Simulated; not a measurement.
System: 1T (CdI2-type) HfS₂. Method: r²SCAN+rVV10 (PAW).

Numerical settings: plane-wave cutoff 600 eV, 12×12×6 k mesh (along the axes of the cell as run), scalar-relativistic PAW data made under PBE.

Cell (relaxed at this level):

```
CELL_PARAMETERS angstrom
      3.63025     0.00000     0.00000
     -1.81512     3.14389     0.00000
      0.00000     0.00000     5.87937
ATOMIC_POSITIONS crystal
  Hf 0.00000 0.00000 0.00000
  S  0.33333 0.66667 0.24459
  S  0.66667 0.33333 0.75541
```

Problem. Give the computed Voigt–Reuss–Hill shear modulus (Hill average), elastic constant C44, elastic constant C66, Poisson ratio, elastic constant C11, elastic constant C12, elastic constant C13 and elastic constant C33.

Solution. 
- Voigt–Reuss–Hill shear modulus (Hill average): 27.2 GPa
- elastic constant C44: 10.3 GPa
- elastic constant C66: 62.0 GPa
- Poisson ratio: 0.214
- elastic constant C11: 152 GPa
- elastic constant C12: 28.5 GPa
- elastic constant C13: 8.22 GPa
- elastic constant C33: 36.5 GPa

Measured, for comparison: elastic constant C33 39.4 GPa (temperature not stated, not corrected to a static lattice; as tabulated in Björkman et al. (2012), arXiv:1206.3542). Computed (rounded) less measured: elastic constant C33 -7 %.

Elastic constants are with the ions relaxed.

Spin–orbit coupling is not included.

The program is a code for electronic structure.
